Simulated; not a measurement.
In plane-wave PAW LDA, Zr in the hcp (Mg type) structure (P6_3/mmc) relaxes to a = 3.143 Å, c = 5.092 Å. Zr has 12 nearest neighbours from 3.13 Å (anticuboctahedral).

Electronic character: metallic (no gap).

The bulk modulus is 101 GPa. The relaxed-ion elastic constants in GPa are C11 = 128, C12 = 89.7, C13 = 81.0, C33 = 175, C44 = 18.0. The elastic constants imply a Debye temperature near 214 K. The highest mode at Γ lies at 172 cm⁻¹.

Measured, for comparison: V (Å³/atom) 23.18 [static lattice; 0 K; as given in K. Lejaeghere, V. Van Speybroeck, G. Van Oost et al., Critical reviews in solid state and materials sciences (2013), arXiv:1204.2733] against 21.79; B₀ (GPa) 95.9 [static lattice; 0 K; sources disagree; as given in Vázquez-Parga, Fernández-Martínez, Viñes, J. Chem. Theory Comput. (2023), doi:10.1021/acs.jctc.3c00612] against 101; C11 (GPa) 155 [0 K or low temperature; 4 K; as given in Emmanuel Clouet, Physical Review B (2012), arXiv:1210.1082] against 128. The calculation is for a static lattice.

The cell was relaxed with LDA under the symmetry of its start; of distortions, only those at the zone centre were tested. No spin polarisation was allowed. As this level gives no gap, shear constants depend on the k-mesh and smearing (Fermi–Dirac, 0.1 eV here). As this level gives no gap, phonon frequencies hold no LO–TO term and depend on the k-mesh and smearing (Fermi–Dirac, 0.1 eV here). Axis ratios of metals converge slowly with the k-mesh, so a and c are less sure than the volume. Scalar-relativistic: spin–orbit coupling is off unless named, which matters more the heavier the elements.

Potentials: the earlier of the program's two PAW sets. The files were generated under PBE; for other functionals the program regenerates the frozen cores, and for LDA and PBEsol the local potential too.
